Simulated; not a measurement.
**BiTeI: computed property card**

BiTeI:
Space group P3m1 (No. 156); a = 4.301 Å, b = 4.301 Å, c = 6.677 Å, α = 90.00°, β = 90.00°, γ = 120.00°

```csv
atom,site,symmetry,x,y,z
Bi,1a,3m.,0.0000,0.0000,0.9208
Te,1c,3m.,0.6667,0.3333,0.6666
I,1b,3m.,0.3333,0.6667,0.2319
```

Space group P3m1 (No. 156); conventional cell a = b = 4.3007 Å, c = 6.6771 Å, α = β = 90.00°, γ = 120.00°.

Method: LDA in a plane-wave PAW code. Geometry: relaxed at this level of theory. Other levels are named where they apply.

### Cell and energy

```yaml
volume_per_atom: 35.65 Å³
density: 7.20 g/cm³
Formation energy from the elements (no fitted shifts): -0.33 eV/atom
```

### Electronic structure

```yaml
band_gap: 1.01 eV (smallest direct gap 1.02 eV)
valence_band_maximum: on the H–A line, 94 % of the way from H
conduction_band_minimum: at A
electron_effective_mass: 0.29, 0.29, 0.45 mₑ (principal values)
hole_effective_mass: 0.34, 0.43, 15 mₑ (principal values)
HSE06 gap on the LDA cell: 1.53 eV
Gap with spin–orbit coupling: about 0.35 eV on the mesh and path
```

### Mechanics

```yaml
Bulk modulus (Birch–Murnaghan fit): 23.2 GPa
Pressure derivative B′: 9.9
```

### Dielectric response

```yaml
Electronic dielectric constant ε∞ (DFPT): 16.0 (xx = yy), 11.3 (zz)
Born charges (a third of the trace): Bi +4.38, Te -1.77, I -2.60 e
```

### Charges

```yaml
bader_charges: Bi +0.75, Te -0.34, I -0.41 e
```

Measured values beside these (the calculation is for a static lattice, so differences also hold thermal and zero-point effects unless the basis says static lattice):

| quantity | measured | LDA | basis and source |
|---|---|---|---|
| gap (eV) | 0.38 | 1.01 (0.35 with spin–orbit coupling); HSE06 1.53 | optical gap; temperature not stated; phase assumed; as given in Zhao Ran, Xinjiang Wang, Yuwei Li et al., npj Computational Materials (2018), arXiv:1808.07618 |

The workflow started from a Materials Project entry (that database holds measured and hypothetical structures alike); the Crystallography Open Database files this formula in space group No. 156, but the cells were not matched. Whether it is the stable phase at ambient conditions was not checked. The LDA relaxation kept the symmetry of its start; its stability against distortions is not shown here. A crystal of weakly bound layers computed without a dispersion correction: the cell and the soft elastic constants depend strongly on that. The references are the lowest solids computed at this level, not always the standard phases. Scalar-relativistic: spin–orbit coupling is off unless named, which matters more the heavier the elements.

Potentials: the later of the program's two PAW sets.
